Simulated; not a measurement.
LaSi, first-principles data

LaSi:
```
LaSi
1.0
    8.30425     0.00000     0.00000
    0.00000     3.92644     0.00000
    0.00000     0.00000     5.94157
La Si
4 4
Cartesian
  1.48792   0.98161   0.66508
  2.66421   2.94483   3.63586
  5.64004   0.98161   2.30571
  6.81633   2.94483   5.27650
  0.27536   0.98161   3.66609
  3.87677   2.94483   0.69530
  4.42748   0.98161   5.24627
  8.02889   2.94483   2.27548
```

Space group Pnma (No. 62); conventional cell a = 8.304 Å, b = 3.926 Å, c = 5.942 Å, α = 90.00°, β = 90.00°, γ = 90.00°.

Method: LDA (plane waves, PAW). The cell and atoms are relaxed at this level. Other levels are named where they apply.

Cell and energy:

```
Quantity                                                      Result
-----------------------------------------------------  -------------
Volume per atom                                             24.22 Å³
Density                                                   5.73 g/cm³
Formation energy from the elements (no fitted shifts)  -0.75 eV/atom
```

Electronic structure:

```
Property                                                                     Value
------------------------------------  --------------------------------------------
Electronic character                                             metallic (no gap)
Density of states at the Fermi level  0.89 states/eV per atom (mean over ±0.08 eV)
```

Mechanics:

```
Item                                                                                                                                           Result
--------------------------------------------  -------------------------------------------------------------------------------------------------------
Bulk modulus (Birch–Murnaghan fit)                                                                                                           76.0 GPa
Pressure derivative B′                                                                                                                            3.5
Elastic constants (relaxed ions, GPa)         C11 = 120, C22 = 127, C33 = 136, C12 = 55.3, C13 = 58.4, C23 = 38.6, C44 = 35.6, C55 = 33.6, C66 = 66.9
Mechanical stability                                                                                           stable (all eigenvalues of C positive)
Hill bulk and shear moduli                                                                                                          76.3 and 41.0 GPa
Young's modulus                                                                                                                               104 GPa
Poisson's ratio                                                                                                                                  0.27
Debye temperature from the elastic constants                                                                                                    306 K
```

Phonons:

```
Item                                            Value
-----------------------------  ----------------------
Highest zone-centre frequency                324 cm⁻¹
Zone-centre stability          no imaginary mode at Γ
```

Measured values beside these (the calculation is for a static lattice, so differences also hold thermal and zero-point effects unless the basis says static lattice):

| quantity | measured | LDA | basis and source |
|---|---|---|---|
| ΔH_f (eV/atom) | -0.77 | -0.75 | room temperature; 298 K; as given in Amanda Wang, Ryan Kingsbury, Matthew McDermott et al., Scientific Reports (2021), doi:10.1038/s41598-021-94550-5 |

The workflow started from an entry of the Crystallography Open Database (COD). Whether it is the stable phase at ambient conditions was not checked. The cell was relaxed with LDA under the symmetry of its start. As this level gives no gap, shear constants depend on the k-mesh and smearing (Fermi–Dirac, 0.1 eV here). As this level gives no gap, phonon frequencies hold no LO–TO term and depend on the k-mesh and smearing (Fermi–Dirac, 0.1 eV here). The references are the lowest solids computed at this level, not always the standard phases. Scalar-relativistic: spin–orbit coupling is off unless named, which matters more the heavier the elements.

Potentials: the later of the program's two PAW sets.
